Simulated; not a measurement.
Cubic perovskite SrTiO₃ (cubic form, which distorts at low temperature), treated with dielectric-dependent PBE hybrid (PAW).

Settings: plane-wave cutoff 460 eV, 6×6×6 k mesh, Fermi–Dirac smearing 0.01 eV, no spin polarisation, exact-exchange fraction 0.160 as found, scalar-relativistic PAW data made under PBE.

The cell has the measured lattice: a = b = c = 3.9050 Å, α = β = γ = 90.00°.

Problem. What does this level give for the band gap and smallest direct gap on the k points sampled?

Solution. 
band gap: 3.26 eV (on the SCF k mesh)
smallest direct gap on the k points sampled: 3.61 eV

Measured, for comparison: band gap 3.59 eV (zero-point renormalisation of 336 meV (experimental, the table's column) added back here, indirect; inputs from Miglio et al. (2020), arXiv:2011.12765).

Note: cell and atoms aren't relaxed at this level (pressure 0.4 GPa).

Spin–orbit coupling is not included.

Static lattice: no zero-point or thermal effects.

Cost on a shared machine: very roughly 2.2 core-minutes.
